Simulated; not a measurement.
Task: BN (zinc blende, F-43m) is relaxed with plane-wave PAW PBE. What lattice parameters of the conventional cell result?

Result: a = 3.625 Å.

Task: Is it a metal or does it have a gap at this level?

Result: A gap of 4.46 eV, indirect.

Measured, for comparison: gap (eV) 6.20 [room temperature; 300 K; as given in arXiv:1206.3780] against 4.46; a (Å) 3.593 [static lattice; 0 K; as given in Tamar Goldzak, Xiao Wang, Hong-Zhou Ye et al., The Journal of Chemical Physics (2022), arXiv:2208.04865] against 3.625. The calculation is for a static lattice.

Symmetry was held in the PBE relaxation.

Potentials: the later of the program's two PAW sets.
